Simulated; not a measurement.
Q: CsPbCl3 (cubic perovskite, space group No. 221) is relaxed with r²SCAN (plane waves, PAW). What lattice parameters of the conventional cell result?

A: a = 5.671 Å.

Q: Is it a metal or does it have a gap at this level?

A: A gap of 2.45 eV, direct.

Measured, for comparison: a (Å) 5.605 [high temperature; as given in Roberto L. Moreira, Anderson Dias, Journal of Physics and Chemistry of Solids (2007), arXiv:cond-mat/0703451] against 5.671. The calculation is for a static lattice.

Space group Pm-3m (cubic perovskite). This is a known high-temperature phase of the composition, computed here at zero pressure and temperature. Symmetry was held in the r²SCAN relaxation; whether a distortion lowers the energy is not shown. Spin–orbit coupling is left out wherever it is not named.

Potentials: the later of the program's two PAW sets.
